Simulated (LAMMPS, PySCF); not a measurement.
## Ladder of methods for the bulk modulus of rock-salt MgO

Reference value: 170 GPa (measured, 0 K value with the zero-point phonon effect removed; as tabulated in Mejia-Rodriguez and Trickey (2018), arXiv:1807.09216).

```
level (code)                                  value (GPa)  cell (Å³/atom)  error (%)
--------------------------------------------  -----------  --------------  ---------
ionic model lewis1985c (shell model, LAMMPS)          241            9.25        +42
PBE (PySCF)                                       149 ± 4            9.64      -12.4
PBE0 (PySCF)                                      167 ± 5            9.29       -1.8
MP2 (PySCF)                                       152 ± 5            9.57      -10.6
CCSD (PySCF)                                      160 ± 5            9.43       -5.9
```

Leaving aside ionic model lewis1985c (such potentials are often fitted to it): Closest of the ranked levels: PBE0 (-1.8 %). Its bar overlaps that of CCSD, so this lead is not firm. Farthest off among them: PBE (-12.4 %) and MP2 (-10.6 %), which their bars don't separate. Within 15 %: PBE, PBE0, MP2, CCSD.

A ± on a computed value is a rough bar: the spread of its extrapolation, a floor set from checks against published values, or a statistical error. MP2 and CCSD leave the 2s and 2p electrons of Mg uncorrelated here; the bars don't cover this, so part of their errors may come from it. Each level is taken at its own relaxed cell.

Empirical potentials (ionic model lewis1985c) are fitted to chosen data: where that held the value shown, agreement is built in, and what lay outside the fit can be far off.

Differences are worked out from the printed values.
